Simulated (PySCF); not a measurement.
# PBE0/STO-3G run of CH2O (formaldehyde)

Aim: the energy change on altering one bond length of CH2O (formaldehyde) at PBE0/STO-3G, from 2 runs. The job is set up through a Python script.

Program for the calculation: PySCF 2.14.0.

**Measured values to compare with.**

From NIST CCCBDB, for the gas: dipole moment 2.33 D.

The session ends by setting its results against them.

## Step 1: The molecule

CH2O: 4 atoms, total charge 0, spin state singlet. As SMILES, `C=O`. The shape is that of a PBE0-D4/def2-TZVP optimisation.

Bond lengths: C1–O2 1.195 Å, C1–H3 1.109 Å, C1–H4 1.109 Å. Angles: O2–C1–H3 122.0°, O2–C1–H4 122.0°, H3–C1–H4 116.0°.

## Step 2: The energy at PBE0/STO-3G

Input file start.xyz:

```xyz
4

C     -0.002800    -0.002200    -0.003300
O      0.692000     0.544400     0.801300
H     -0.544800     0.559700    -0.790500
H     -0.144300    -1.101900    -0.007500
```

Input file calc.py:

```python
from pyscf import gto, dft

mol = gto.M(
    atom='start.xyz',
    max_memory=1860,
    verbose=3,
    basis='sto-3g',
)

ks = dft.RKS(mol)
ks.xc = 'pbe0'
ks.grids.level = 5
ks.conv_tol = 1e-10
ks.kernel()
if not ks.converged:
    ks = ks.newton().run(ks.mo_coeff, ks.mo_occ)

energy = ks.e_tot
print('Final energy', energy)
```

Run with:

```bash
$ OMP_NUM_THREADS=1 python calc.py
```

What it wrote:

```text
converged SCF energy = -112.84237051542
Final energy -112.84237051541982
```

It took 1.4 s on 1 thread of Intel Xeon Platinum 8488C (Sapphire Rapids), shared host; peak memory 0.17 GiB.

## Step 3: The distorted shape, same level

Input file mol.xyz:

```xyz
4
CH2O
C      0.972793    -1.013613     1.413650
O      1.667593    -0.467013     2.218250
H     -0.544800     0.559700    -0.790500
H      0.831293    -2.113313     1.409450
```

Input file input.py:

```python
from pyscf import gto, dft

mol = gto.M(
    atom='mol.xyz',
    charge=0,
    verbose=4,
    basis='sto-3g',
    max_memory=1860,
)

mf = dft.RKS(mol, xc='pbe0')
mf.conv_tol = 1e-10
mf.grids.level = 5
mf.kernel()
if not mf.converged:
    mf = mf.newton().run(mf.mo_coeff, mf.mo_occ)

etot = mf.e_tot
print('E(%s) = %.9f' % ('PBE0', etot))
```

Run with:

```bash
$ OMP_NUM_THREADS=1 python input.py
```

What it wrote:

```text
PySCF version 2.14.0

[INPUT] num. atoms = 4
[INPUT] num. electrons = 16
[INPUT] charge = 0
[INPUT] spin (= nelec alpha-beta = 2S) = 0
[INPUT] symmetry False subgroup None
[INPUT] Mole.unit = angstrom
[INPUT] Symbol           X                Y                Z      unit          X                Y                Z       unit  Magmom
[INPUT]  1 C      0.972793000000  -1.013613000000   1.413650000000 AA    1.838312345894  -1.915450966299   2.671411335991 Bohr   0.0
[INPUT]  2 O      1.667593000000  -0.467013000000   2.218250000000 AA    3.151294057242  -0.882526666612   4.191884975816 Bohr   0.0
[INPUT]  3 H     -0.544800000000   0.559700000000  -0.790500000000 AA   -1.029522792663   1.057679711919  -1.493828501469 Bohr   0.0
[INPUT]  4 H      0.831293000000  -2.113313000000   1.409450000000 AA    1.570916099268  -3.993582785483   2.663474486268 Bohr   0.0

nuclear repulsion = 28.4705932513205
number of shells = 8
number of NR pGTOs = 36
number of NR cGTOs = 12
basis = sto-3g
ecp = {}

******** <class 'pyscf.dft.rks.RKS'> ********
method = RKS
initial guess = minao
damping factor = 0
level_shift factor = 0
DIIS = <class 'pyscf.scf.diis.CDIIS'>
diis_start_cycle = 1
diis_space = 8
diis_damp = 0
SCF conv_tol = 1e-10
SCF conv_tol_grad = None
SCF max_cycles = 50
direct_scf = True
direct_scf_tol = 1e-13
XC library pyscf.dft.libxc version 7.0.0
    S. Lehtola, C. Steigemann, M. J.T. Oliveira, and M. A.L. Marques.,  SoftwareX 7, 1–5 (2018)
XC functionals = pbe0
radial grids:
    Treutler-Ahlrichs [JCP 102, 346 (1995); DOI:10.1063/1.469408] (M4) radial grids

becke partition: Becke, JCP 88, 2547 (1988); DOI:10.1063/1.454033
pruning grids: <function nwchem_prune>
grids dens level: 5
symmetrized grids: False
atomic radii adjust function: <function treutler_atomic_radii_adjust>
small_rho_cutoff = 0
Set gradient conv threshold to 1e-05
Initial guess from minao.
tot grids = 133040
init E= -112.767022088321
  HOMO = -0.143503096633408  LUMO = -0.0908222965110579  gap/eV = 1.43352
cycle= 1 E= -112.243855334516  delta_E= 0.523  |g|= 0.683  |ddm|= 2.53
  HOMO = -0.220228019196145  LUMO = -0.141658548188613  gap/eV = 2.13798
cycle= 2 E= -111.766382749178  delta_E= 0.477  |g|= 1.17  |ddm|= 3.61
  HOMO = -0.0885863169337907  LUMO = 0.0302253572469054  gap/eV = 3.23303
cycle= 3 E= -112.178209957569  delta_E= -0.412  |g|= 0.262  |ddm|=  1.3
  HOMO = -0.174883023873791  LUMO = 0.0759256606472514  gap/eV = 6.82485
cycle= 4 E= -112.228215286501  delta_E= -0.05  |g|= 0.339  |ddm|= 3.26
  HOMO = -0.0582651907528415  LUMO = -0.0220282613309672  gap/eV = 0.98606
cycle= 5 E= -112.574548529623  delta_E= -0.346  |g|= 0.0899  |ddm|= 1.91
  HOMO = -0.102577414095226  LUMO = -0.0144784251161857  gap/eV = 2.39730
cycle= 6 E= -112.369812438464  delta_E= 0.205  |g|= 0.363  |ddm|= 1.22
  HOMO = -0.114431030843401  LUMO = -0.0256306196770567  gap/eV = 2.41638
cycle= 7 E= -112.432851662524  delta_E= -0.063  |g|= 0.361  |ddm|= 0.294
  HOMO = -0.11629315410577  LUMO = -0.0247823866391482  gap/eV = 2.49013
cycle= 8 E= -112.423679089665  delta_E= 0.00917  |g|= 0.364  |ddm|= 0.0429
  HOMO = -0.119869199114106  LUMO = -0.0229341439759614  gap/eV = 2.63774
cycle= 9 E= -112.406040326925  delta_E= 0.0176  |g|= 0.367  |ddm|= 0.0823
  HOMO = -0.115173529991507  LUMO = -0.0254560564402768  gap/eV = 2.44134
cycle= 10 E= -112.430369225862  delta_E= -0.0243  |g|= 0.362  |ddm|= 0.113
  HOMO = -0.116383652790918  LUMO = -0.0252492764209753  gap/eV = 2.47989
cycle= 11 E= -112.427066585999  delta_E= 0.0033  |g|= 0.363  |ddm|= 0.0156
  HOMO = -0.109180427713497  LUMO = -0.0329573605663701  gap/eV = 2.07414
cycle= 12 E= -112.522550446851  delta_E= -0.0955  |g|= 0.27  |ddm|= 0.492
  HOMO = -0.100689756213571  LUMO = -0.0342793582045701  gap/eV = 1.80712
cycle= 13 E= -112.579440630545  delta_E= -0.0569  |g|= 0.0124  |ddm|= 0.637
  HOMO = -0.0994829028330392  LUMO = -0.0340005709038675  gap/eV = 1.78187
cycle= 14 E= -112.579468406264  delta_E= -2.78e-05  |g|= 0.0105  |ddm|= 0.00624
  HOMO = -0.0992999470122014  LUMO = -0.0339525138585475  gap/eV = 1.77819
cycle= 15 E= -112.579537283581  delta_E= -6.89e-05  |g|= 0.000684  |ddm|= 0.0237
  HOMO = -0.0992704206165052  LUMO = -0.0339519330729835  gap/eV = 1.77741
cycle= 16 E= -112.579537478597  delta_E= -1.95e-07  |g|= 0.000393  |ddm|= 0.000608
  HOMO = -0.0992794737939189  LUMO = -0.0339543212257578  gap/eV = 1.77759
cycle= 17 E= -112.579537573536  delta_E= -9.49e-08  |g|= 6.33e-05  |ddm|= 0.000975
  HOMO = -0.0992789001313672  LUMO = -0.0339540271680824  gap/eV = 1.77758
cycle= 18 E= -112.579537576071  delta_E= -2.53e-09  |g|= 1.01e-07  |ddm|= 0.000135
  HOMO = -0.0992788970700703  LUMO = -0.0339540218726307  gap/eV = 1.77758
cycle= 19 E= -112.579537576071  delta_E= 1.71e-13  |g|= 4.92e-07  |ddm|= 1.12e-06
  HOMO = -0.0992789690825997  LUMO = -0.033954050659583  gap/eV = 1.77758
Extra cycle  E= -112.579537576054  delta_E= 1.71e-11  |g|= 5.24e-06  |ddm|= 1.22e-05
converged SCF energy = -112.579537576054
E(PBE0) = -112.579537576
```

Wall time 3.9 s (1 thread of Intel Xeon Platinum 8488C (Sapphire Rapids), shared host); peak memory 0.17 GiB.

## Step 4: Results

Level: PBE0/STO-3G.

| quantity | value |
| --- | --- |
| first shape: total energy | -112.84237 Eh |
| first shape: dipole moment | 1.31 D |
| first shape: HOMO energy | -4.80 eV |
| first shape: LUMO energy | 2.27 eV |
| first shape: HOMO–LUMO gap | 7.06 eV |
| distorted shape: total energy | -112.57954 Eh |
| distorted shape: dipole moment | 1.95 D |
| distorted shape: HOMO energy | -2.70 eV |
| distorted shape: LUMO energy | -0.92 eV |
| distorted shape: HOMO–LUMO gap | 1.78 eV |
| energy change with the C1–H3 bond stretched from 1.109 to 3.104 Å | 7.152 eV |

**Reading.** One bond (distorted shape) is far stretched, which a spin-restricted single reference describes badly; a broken-symmetry solution may lie lower. With the C1–H3 bond stretched from 1.109 to 3.104 Å the energy rises by 7.15 eV (690 kJ/mol). The first shape isn't relaxed at this level, so the change isn't measured from a minimum. A restricted reference can't describe the breaking bond well at this length. Mulliken charges (first shape) run from -0.16 on O2 to +0.07 on H3. Experiment gives 2.33 D for the dipole moment (NIST CCCBDB), so the computed value is 1.02 D (44 %) too low. Mulliken charges (distorted shape) run from -0.10 on O2 to +0.11 on H4.
